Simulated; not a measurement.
With r²SCAN in a plane-wave PAW code, BaO in the rock salt structure (Fm-3m) relaxes to a = 5.544 Å. Ba has 6 nearest neighbours from 2.77 Å (octahedral); O has 6 nearest neighbours from 2.77 Å (octahedral). Its formation energy from the elements is -2.74 eV/atom, with no fitted shifts.

The Kohn–Sham gap is 2.38 eV (direct). The valence maximum lies at X and the conduction minimum at X (3 equivalent valleys). HSE06 on the same cell gives 3.32 eV. Gap from r²SCAN with spin–orbit coupling: 2.34 eV. Electrons at the band edge weigh 0.39, 0.39, 1.2 mₑ (principal values). The hole mass is 0.42, 3.6, 3.6 mₑ (principal values).

The bulk modulus is 75.8 GPa. The relaxed-ion elastic constants in GPa are C11 = 131, C12 = 48.0, C44 = 34.5. The elastic constants imply a Debye temperature near 299 K. Perturbation theory gives ε∞ = 3.88. Letting the ions move raises it to ε0 = 59.2. Born charges are Ba +2.71, O -2.71 e. The phonon dispersion is stable (no imaginary branch). Without the LO–TO term the highest mode at Γ lies at 103 cm⁻¹. Bader charges are Ba +1.48, O -1.48 e.

Measured, for comparison: gap (eV) 4.40 [temperature not stated; as given in arXiv:2211.14644] against 2.38 (2.34 with spin–orbit coupling); HSE06 3.32; a (Å) 5.540 [room temperature; 300 K; as given in Juan A. Santana, Jaron T. Krogel, Paul R. C. Kent et al., The Journal of Chemical Physics (2016), arXiv:1608.06321] against 5.544; B₀ (GPa) 74.1 [room temperature; 300 K; as given in Juan A. Santana, Jaron T. Krogel, Paul R. C. Kent et al., The Journal of Chemical Physics (2016), arXiv:1608.06321] against 75.8. The calculation is for a static lattice.

The r²SCAN relaxation kept the symmetry of its start. The references are the lowest solids computed at this level, not always the standard phases (solids in place of the gases). Spin–orbit coupling is left out wherever it is not named.

Potentials: the later of the program's two PAW sets.
